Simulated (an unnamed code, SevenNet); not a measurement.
# Rock-salt NbC, TA phonon frequency at L

Reference value: 133 cm⁻¹ (measured, temperature not stated, no zero-point or thermal correction; as tabulated in Savrasov (1996), arXiv:cond-mat/9604125).

**Question.** Put these levels in order of the TA phonon frequency at L that they give for rock-salt NbC, smallest first: LDA (unnamed code), PBE (unnamed code), PBEsol (unnamed code), SevenNet-0 (SevenNet), SevenNet-l3i5 (SevenNet).

**Answer.** SevenNet-0 (79 cm⁻¹), PBE (105 cm⁻¹), SevenNet-l3i5 (111 cm⁻¹), PBEsol (119 cm⁻¹), LDA (122 cm⁻¹)

Unless a cell is named, each level is at its own relaxed cell (SevenNet-0 11.43, SevenNet-l3i5 11.43, LDA 10.85, PBE 11.28, PBEsol 11.01 Å³/atom).

Differences against the reference: SevenNet-0 -41 %, SevenNet-l3i5 -16.5 %, LDA -8.3 %, PBE -21 %, PBEsol -10.5 %.

The measured value isn't corrected to a static lattice, so vibrations enter the comparison.  Each level is taken at its own relaxed cell. Cutoffs differ between the levels. The unnamed code's density-functional and Hartree–Fock values are scalar-relativistic unless marked +SOC, with PAW data made under PBE.

Machine-learned potentials (SevenNet-0, SevenNet-l3i5) are trained on DFT data, which may include these solids.

Differences are worked out from the printed values.
